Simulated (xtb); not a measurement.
# SO2 (sulfur dioxide): GFN1-xTB

We compute an optimisation with harmonic vibrations of SO2 (sulfur dioxide). 

The results are computed with xtb 6.7.1.

8 further runs of the same task are left out: 8 set aside as unsound or not needed.

**Measured values to compare with.**

NIST CCCBDB quotes, for the gas: dipole moment 1.63 D.

The results are compared with them further down.

### Step 1. The molecule

SO2: 3 atoms, total charge 0, spin state singlet. As SMILES, `O=S=O`. The coordinates come from a PBE0-D4/def2-TZVP relaxation. The run starts from this shape.

Bond lengths: O1–S2 1.431 Å, S2–O3 1.431 Å. Angles: O1–S2–O3 118.9°.

### Step 2. An optimisation with harmonic vibrations at GFN1-xTB

input.xyz

```xyz
3

O     -0.97442000     0.64590000    -0.45951000
S      0.26952000     0.35738000     0.18679000
O      0.70490000    -1.00328000     0.27272000
```

Launch:

```bash
xtb -c 0 --ohess vtight --gfn 1 -- input.xyz > xtb.out 2> xtb.err
```

Log:

```text
* xtb version 6.7.1
   ID    Z sym.   atoms
    1    8 O      1, 3
    2   16 S      2

           -------------------------------------------------
          |                Calculation Setup                |
           -------------------------------------------------

          program call               : xtb -c 0 --ohess vtight --gfn 1 -- input.xyz
          coordinate file            : input.xyz
          omp threads                :                     1

           -------------------------------------------------
          |                 G F N 1 - x T B                 |
           -------------------------------------------------

      * Hamiltonian:
        H0-scaling (s, p, d)           1.850000    2.250000    2.000000
        zeta-weighting                 0.000000
      * Dispersion:
        s8                             2.400000
        a1                             0.630000
        a2                             5.000000
        s9                             0.000000
      * Repulsion:
        kExp                           1.500000
        rExp                           1.000000
      * Coulomb:
        alpha                          2.000000
        third order                    atomic
        anisotropic                    false
      * Halogen bond correction:
        rad-scale                      1.300000
        damping                        0.440000

          ...................................................
          :                      SETUP                      :
          :.................................................:
          :  # basis functions                  18          :
          :  # atomic orbitals                  17          :
          :  # shells                            7          :
          :  # electrons                        18          :
          :  # halogen bonds                     0          :
          :  max. iterations                   250          :
          :  Hamiltonian                  GFN1-xTB          :
          :  restarted?                      false          :
          :  GBSA solvation                  false          :
          :  PC potential                    false          :
          :  electronic temp.          300.0000000     K    :
          :  accuracy                    1.0000000          :
          :  -> integral cutoff          0.2500000E+02      :
          :  -> integral neglect         0.1000000E-07      :
          :  -> SCF convergence          0.1000000E-05 Eh   :
          :  -> wf. convergence          0.2000000E-04 e    :
          :  Broyden damping             0.4000000          :
          :  net charge                          0          :
          :  unpaired electrons                  0          :
          ...................................................

 iter      E             dE          RMSdq      gap      omega  full diag
   1    -13.0510317 -0.130510E+02  0.772E+00    3.54       0.0  T
   2    -13.0499342  0.109753E-02  0.420E+00    3.39       1.0  T
   3    -13.0145325  0.354016E-01  0.277E+00    3.77       1.0  T
[... 4 lines of this table left out ...]
   8    -13.0525567 -0.403588E-11  0.873E-06    3.46    6612.5  T

   *** convergence criteria satisfied after 8 iterations ***

         #    Occupation            Energy/Eh            Energy/eV
      -------------------------------------------------------------
         1        2.0000           -1.0687413             -29.0819
       ...           ...                  ...                  ...
         3        2.0000           -0.8038813             -21.8747
         4        2.0000           -0.7007816             -19.0692
         5        2.0000           -0.6883841             -18.7319
[... 8 lines of this table left out ...]
        14                         -0.0756791              -2.0593
       ...                                ...                  ...
        17                          1.1381050              30.9694
      -------------------------------------------------------------
                  HL-Gap            0.1271005 Eh            3.4586 eV
             Fermi-level           -0.4908131 Eh          -13.3557 eV

 SCC (total)                   0 d,  0 h,  0 min,  0.006 sec
 SCC setup                      ...        0 min,  0.000 sec (  3.048%)
 Dispersion                     ...        0 min,  0.000 sec (  0.769%)
 classical contributions        ...        0 min,  0.000 sec (  0.381%)
 integral evaluation            ...        0 min,  0.002 sec ( 26.522%)
 iterations                     ...        0 min,  0.002 sec ( 34.440%)
 molecular gradient             ...        0 min,  0.002 sec ( 30.941%)
 printout                       ...        0 min,  0.000 sec (  3.328%)

[... 3 lines left out ...]
         :: total energy             -12.994870295994 Eh    ::
[... 38 lines left out ...]
          :   energy convergence         0.1000000E-06 Eh   :
          :   grad. convergence          0.2000000E-03 Eh/α :
[... 25 lines left out ...]
 * total energy  :   -12.9948703 Eh     change       -0.5080381E-12 Eh
[... 16 lines left out ...]
 * total energy  :   -12.9949755 Eh     change       -0.1052499E-03 Eh
[... 16 lines left out ...]
 * total energy  :   -12.9950010 Eh     change       -0.2547337E-04 Eh
[... 16 lines left out ...]
 * total energy  :   -12.9950011 Eh     change       -0.5226040E-07 Eh
[... 4 lines left out ...]
   *** GEOMETRY OPTIMIZATION CONVERGED AFTER 4 ITERATIONS ***
[... 2 lines left out ...]
 total energy gain   :        -0.0001308 Eh       -0.0821 kcal/mol
[... 15 lines left out ...]
 final structure:
[... 20 lines left out ...]
          |                Final Singlepoint                |
[... 19 lines left out ...]
          :  -> SCF convergence          0.1000000E-05 Eh   :
          :  -> wf. convergence          0.2000000E-04 e    :
[... 10 lines left out ...]
   *** convergence criteria satisfied after 3 iterations ***
[... 28 lines left out ...]
         :: total energy             -12.995001071512 Eh    ::
[... 31 lines left out ...]
    * Orbital Energies and Occupations

         #    Occupation            Energy/Eh            Energy/eV
      -------------------------------------------------------------
         1        2.0000           -1.0688300             -29.0843
         2        2.0000           -0.8767628             -23.8579
         3        2.0000           -0.8040232             -21.8786
[... 13 lines of this table left out ...]
        17                          1.0953581              29.8062
      -------------------------------------------------------------
                  HL-Gap            0.1258914 Eh            3.4257 eV
             Fermi-level           -0.4930139 Eh          -13.4156 eV

  Mulliken/CM5 charges         n(s)   n(p)   n(d)
     1O    -0.26345 -0.30655   1.719  4.545  0.000
     2S     0.52690  0.61310   1.832  2.938  0.704
     3O    -0.26345 -0.30655   1.719  4.545  0.000

Wiberg/Mayer (AO) data.
largest (>0.10) Wiberg bond orders for each atom

 ---------------------------------------------------------------------------
     #   Z sym  total        # sym  WBO       # sym  WBO       # sym  WBO
 ---------------------------------------------------------------------------
     1   8 O    2.293 --     2 S    2.059     3 O    0.234
     2  16 S    4.118 --     1 O    2.059     3 O    2.059
     3   8 O    2.293 --     2 S    2.059     1 O    0.234
Molecule has the following symmetry elements: (C2) 2*(sigma)
It seems to be the C2v point group
 ---------------------------------------------------------------------------

Topologies differ in total number of bonds
Writing topology from bond orders to xtbtopo.mol

 dipole moment from electron density (au)
     X       Y       Z
   0.5272   0.6990   0.3654  total (Debye):    2.411

           -------------------------------------------------
          |                Geometry Summary                 |
           -------------------------------------------------

      molecular mass/u    :       64.0635973
   center of mass at/Å    :        0.0677979       0.0898980       0.0469863
  moments of inertia/u·Å² :        0.8530018E+01   0.4915025E+02   0.5768026E+02
rotational constants/cm⁻¹ :        0.1976272E+01   0.3429816E+00   0.2922600E+00

 * 2 selected distances

     #   Z          #   Z                                           value/Å
     1   8 O        2  16 S                                       1.4382627 (min)
     2  16 S        3   8 O                                       1.4382628 (max)

 * 1 distinct bonds (by element types)

   Z      Z             #   av. dist./Å        max./Å        min./Å
   8 O   16 S           2     1.4382628     1.4382628     1.4382627

           -------------------------------------------------
          |               Frequency Printout                |
           -------------------------------------------------
 projected vibrational frequencies (cm⁻¹)
eigval :       -0.00    -0.00    -0.00    -0.00     0.00     0.00
eigval :      505.41  1224.34  1370.16
 reduced masses (amu)
   1: 19.31   2: 16.37   3: 16.67   4: 23.59   5: 28.30   6: 25.08   7: 20.45   8: 19.58
   9: 22.84
 IR intensities (km·mol⁻¹)
   1:  0.25   2:  9.66   3:  4.91   4:  0.17   5: 15.80   6:  2.28   7: 64.26   8: 88.95
   9:452.16
 Raman intensities (Ä⁴*amu⁻¹)
   1:  0.00   2:  0.00   3:  0.00   4:  0.00   5:  0.00   6:  0.00   7:  0.00   8:  0.00
   9:  0.00
 output can be read by thermo (or use thermo option).
 writing <g98.out> molden fake output.
 recommended (thermochemical) frequency scaling factor: 1.0
           -------------------------------------------------
          |             Thermodynamic Functions             |
           -------------------------------------------------

c2v symmetry found (for desy threshold:  0.10E+00) used in thermo

          ...................................................
          :                      SETUP                      :
          :.................................................:
          :  # frequencies                           3      :
          :  # imaginary freq.                       0      :
          :  linear?                             false      :
          :  only rotor calc.                    false      :
          :  symmetry                              c2v      :
          :  rotational number                       2      :
          :  scaling factor                  1.0000000      :
          :  rotor cutoff                   50.0000000 cm⁻¹ :
          :  imag. cutoff                  -20.0000000 cm⁻¹ :
          :.................................................:

    mode    ω/cm⁻¹     T·S(HO)/kcal·mol⁻¹    T·S(FR)/kcal·mol⁻¹   T·S(vib)
   ------------------------------------------------------------------------
   ------------------------------------------------------------------------

   temp. (K)  partition function   enthalpy   heat capacity  entropy
                                   cal/mol     cal/K/mol   cal/K/mol   J/K/mol
 298.15  VIB   1.10                  152.952      1.545      0.703
         ROT  0.594E+04              888.752      2.981     20.249
         INT  0.653E+04             1041.704      4.526     20.952
         TR   0.496E+27             1481.254      4.968     38.373
         TOT                        2522.9579     9.4937    59.3248   248.2151

       T/K    H(0)-H(T)+PV         H(T)/Eh          T*S/Eh         G(T)/Eh
   ------------------------------------------------------------------------
    298.15    0.402059E-02    0.110827E-01    0.281871E-01   -0.171045E-01
   ------------------------------------------------------------------------

         :::::::::::::::::::::::::::::::::::::::::::::::::::::
         ::                  THERMODYNAMIC                  ::
         :::::::::::::::::::::::::::::::::::::::::::::::::::::
         :: total free energy         -13.012105535999 Eh   ::
         ::.................................................::
         :: total energy              -12.995001071512 Eh   ::
         :: zero point energy           0.007062092326 Eh   ::
         :: G(RRHO) w/o ZPVE           -0.024166556813 Eh   ::
         :: G(RRHO) contrib.           -0.017104464487 Eh   ::
         :::::::::::::::::::::::::::::::::::::::::::::::::::::

optimized geometry written to: xtbopt.xyz

           -------------------------------------------------
          | TOTAL ENERGY              -12.995001071512 Eh   |
          | TOTAL ENTHALPY            -12.983918389861 Eh   |
          | TOTAL FREE ENERGY         -13.012105535999 Eh   |
          | GRADIENT NORM               0.000179270301 Eh/α |
          | HOMO-LUMO GAP               3.425680161192 eV   |
           -------------------------------------------------

------------------------------------------------------------------------
------------------------------------------------------------------------
 total:
 * wall-time:     0 d,  0 h,  0 min,  0.124 sec
 *  cpu-time:     0 d,  0 h,  0 min,  0.124 sec
 * ratio c/w:     1.000 speedup
 SCF:
 * wall-time:     0 d,  0 h,  0 min,  0.006 sec
 *  cpu-time:     0 d,  0 h,  0 min,  0.006 sec
 * ratio c/w:     0.998 speedup
 ANC optimizer:
 * wall-time:     0 d,  0 h,  0 min,  0.023 sec
 *  cpu-time:     0 d,  0 h,  0 min,  0.023 sec
 * ratio c/w:     1.000 speedup
 analytical hessian:
 * wall-time:     0 d,  0 h,  0 min,  0.083 sec
 *  cpu-time:     0 d,  0 h,  0 min,  0.083 sec
 * ratio c/w:     1.000 speedup
```

Standard error:

```text
normal termination of xtb
```

It also wrote vibspectrum:

```text
$vibrational spectrum
#  mode     symmetry     wave number   IR intensity    selection rules
#                         cm**(-1)      (km*mol⁻¹)        IR
     1                      -0.00         0.00000          -
     2                      -0.00         0.00000          -
     3                      -0.00         0.00000          -
     4                      -0.00         0.00000          -
     5                       0.00         0.00000          -
     6                       0.00         0.00000          -
     7        a            505.41        64.25741         YES
     8        a           1224.34        88.95265         YES
     9        a           1370.16       452.15788         YES
$end
```

It also wrote xtbopt.xyz:

```text
3
 energy: -12.995001071512 gnorm: 0.000179270288 xtb: 6.7.1
O           -0.97951629772738        0.64994857898780       -0.46183778673347
S            0.27035646897339        0.35848451912179        0.18736636830550
O            0.70915982875399       -1.00843309810960        0.27447141842798
```

It took 0.17 s on 1 thread of AMD EPYC 7R43 (Zen 3), shared host.

### Step 3. Summary of results

At GFN1-xTB:

| quantity | value |
| --- | --- |
| total energy at the end | -12.99500 Eh |
| dipole moment | 2.41 D |
| HOMO energy | -15.13 eV |
| LUMO energy | -11.70 eV |
| HOMO–LUMO gap | 3.43 eV |
| dispersion energy | -1.32 kJ/mol |
| lowest harmonic wavenumber | 505 cm⁻¹ |
| highest harmonic wavenumber | 1370 cm⁻¹ |
| zero-point energy | 18.5 kJ/mol |

**Reading.** At the final geometry: Bond lengths: O1–S2 1.438 Å, S2–O3 1.438 Å. Angles: O1–S2–O3 119.0°. All 3 modes are real, so the shape is a minimum at this level. Mulliken charges run from -0.26 on O1 to +0.53 on S2. The measured dipole moment is 1.63 D (NIST CCCBDB); the computed value is 0.78 D (48 %) too high.
